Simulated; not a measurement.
# CHN: up Jacob's ladder to CCSD(T)

How much do the methods differ for CHN? The plan is to run it at one geometry with functionals of several rungs and with coupled cluster. The yardstick is the atomisation energy at the CCSD(T) limit.

Computed with an electronic-structure code, Gaussian basis. Level: functionals in def2-TZVPP, the program's frozen cores in correlated methods.

Levels to be run: LDA (SPW92), PBE-D4, revPBE-D4, BLYP-D4, r2SCAN-D4, B97M-V, PBE0-D4, B3LYP-D4, r2SCANh-D4, r2SCAN0-D4, HSE06-D4, BHLYP-D4, CAM-B3LYP-D4, LC-ωPBE, ωB97X-V, ωB97M-V, B2PLYP, PBE-QIDH; CCSD(T)/def2-SVP; CCSD(T)/def2-TZVPP; CCSD(T)/def2-QZVPP; extrapolation to the limit; RPA on PBE.

## (1) The relaxed structure

All runs share one geometry, relaxed beforehand with PBE0-D4 in a triple-zeta def2 set.

SMILES `C#N`, 3 atoms, charge 0, spin multiplicity 1.

Atoms are counted from 1 here; the program's logs count them from 0.

Bond lengths: C1–N2 1.146 Å, C1–H3 1.069 Å. Angles: N2–C1–H3 180.0°.

## (2) LDA

This LDA is Slater exchange with PW92 correlation.

The input, in.yaml:

```yaml
crystal:
  periodic: [false, false, false]
  atoms:
    - {symbol: C, position_ang: [-0.005594, -0.024366, -0.005643]}
    - {symbol: N, position_ang: [0.252003, 1.061009, 0.255152]}
    - {symbol: H, position_ang: [-0.246408, -1.036642, -0.249519]}
basis:
  gaussian: {orbitals: def2-TZVPP}
hamiltonian: {xc: lda}
output: {orbitals: {seedname: orbitals}}
```

The runs that follow: PBE-D4 (GGA); revPBE-D4 (GGA); BLYP-D4 (GGA); r2SCAN-D4 (meta-GGA); B97M-V (meta-GGA); PBE0-D4 (hybrid); B3LYP-D4 (hybrid); r2SCANh-D4 (hybrid); r2SCAN0-D4 (hybrid); HSE06-D4 (hybrid); BHLYP-D4 (hybrid); CAM-B3LYP-D4 (range-separated); LC-ωPBE-D4 (range-separated); ωB97X-V (range-separated); ωB97M-V (range-separated); B2PLYP (double hybrid); PBE-QIDH (double hybrid); CCSD(T) in def2-SVP; CCSD(T) in def2-TZVPP; CCSD(T) in def2-QZVPP; RPA on PBE orbitals.

Q: Predict the results of all the runs planned. Wanted: atomisation energy, CCSD(T)/CBS; farthest beyond LDA; mean size of error, GGA; mean size of error, meta-GGA; mean size of error, hybrid; mean size of error, range-separated; mean size of error, double hybrid; gap, smallest and largest; T1 diagnostic.

The runs gave:

| quantity | value |
| --- | --- |
| atomisation energy, CCSD(T)/CBS | 13.498 eV |
| functionals within 0.067 eV (0.5 %) | B97M-V, PBE0-D4, HSE06-D4, LC-ωPBE, ωB97X-V, B2PLYP |
| farthest beyond LDA | BHLYP-D4 (-0.737 eV) |
| mean size of error, GGA | 0.433 eV |
| mean size of error, meta-GGA | 0.101 eV |
| mean size of error, hybrid | 0.305 eV |
| mean size of error, range-separated | 0.061 eV |
| mean size of error, double hybrid | 0.132 eV |
| gap, smallest and largest | 8.01 eV (LDA (SPW92)), 16.24 eV (LC-ωPBE) |
| T1 diagnostic | 0.0141 |
| triples share of the correlation energy | 4.8 % |

What this shows: The LDA atomisation energy is off by 2.139 eV (16 %): it overbinds. PBE-D4 is off by +0.654 eV. Double hybrids carry the basis error of their MP2 part in triple zeta, and no dispersion term here, so their miss is partly the set-up's. By mean error the best rung here is range-separated (0.061 eV) and the worst beyond LDA is GGA (0.433 eV). Misses under about 0.067 eV are within the doubt on the reference itself, which lacks core-valence correlation, relativity and higher excitations. Hartree-Fock recovers 64 % of the binding; the rest is correlation. CCSD(T) in def2-SVP is off by -0.741 eV, so the small basis spoils what the method gains. The gap grows from 8.0 to 16.2 eV across the functionals, mostly with the share of exact exchange. Against the measured enthalpy of formation, CCSD(T)/CBS is off by +0.098 eV and PBE-D4 by -0.557 eV. Left out at every level are anharmonicity, which would lower the calculated values a little, and the spin-orbit lowering of the C atoms, which would raise them a little; core-valence correlation, missing in the reference, would lower it.

**Sources of the measured values.**

In solid argon at 5 K, infrared absorption places the bend of HCN at 720.9 ± 0.2 cm⁻¹, the C–N stretch of the isolated molecule at 2093.1 cm⁻¹ and the C–H stretch at 3305.5 ± 0.2 cm⁻¹ [3]. Gaseous HCN formed by 193 nm photolysis of methyl cyanoformate emits near 700 cm⁻¹ (bend), 1410 cm⁻¹ (bend overtone) and 3310 cm⁻¹ (C–H stretch), bands that emerge only after spectral reconstruction [1]. The two C–H positions agree within the 12 cm⁻¹ resolution of the emission spectra. The difference in the bend is no measure of the matrix shift, as the emission band lies at the edge of the detected range and the gas-phase fundamental is roughly 710 cm⁻¹. A harmonic calculation should place the C–H stretch roughly 130 cm⁻¹ above the observed fundamental. In circumstellar gas around V4334 Sgr, low-resolution absorption features at 14.03 and 14.14 µm are assigned to the 2ν₂–ν₂ hot band of H¹²CN and the Q branch of H¹³CN [2].

For HCN in a large excess of solid NH₃, isothermal infrared kinetics between 60 and 105 K give an Arrhenius activation energy of 2.7 ± 0.4 kJ/mol for the formation of NH₄⁺CN⁻, with a prefactor of only 0.016 s⁻¹ [4]. So small a prefactor suggests an effective energy for the ice, not the barrier of an elementary gas-phase step.

Sources

[1] "Predissociation of methyl cyanoformate: The HCN and HNC channels" (2016, arXiv:1606.06230)
[2] "The infrared view of dust and molecules around V4334 Sgr (Sakurai's Object): a 20-year retrospective" (2020, arXiv:2002.00907)
[3] "Cyanides, Isocyanides, and Hydrides of Zn, Cd and Hg from Metal Atom and HCN Reactions: Matrix Infrared Spectra and Electronic Structure Calculations" (2021, doi:10.1002/cphc.202100011)
[4] "The thermal reactivity of HCN and NH3 in interstellar ice analogues" (2012, arXiv:1210.7066)

Active Thermochemical Tables 1.112 reports, for the gas of CHN at 298.15 K: enthalpy of formation 129.291 ± 0.095 kJ/mol.

Run times: 22 of the runs behind this (inputs of 3 atoms) took 0.2 to 3.6 s of wall time each (median 0.45 s), on 2 threads (processor not recorded). Among them: CCSD(T)/def2-SVP single point, 0.25 s; PBE0-D4/def2-TZVPP single point, 0.3 s; CAM-B3LYP-D4/def2-TZVPP single point, 0.4 s; CCSD(T)/def2-TZVPP single point, 0.6 s; wB97X-V/def2-TZVPP single point, 0.85 s; PBE0-D4/def2-TZVP vibrational analysis, 3.6 s. This isn't a like-for-like benchmark. The program was a development build.
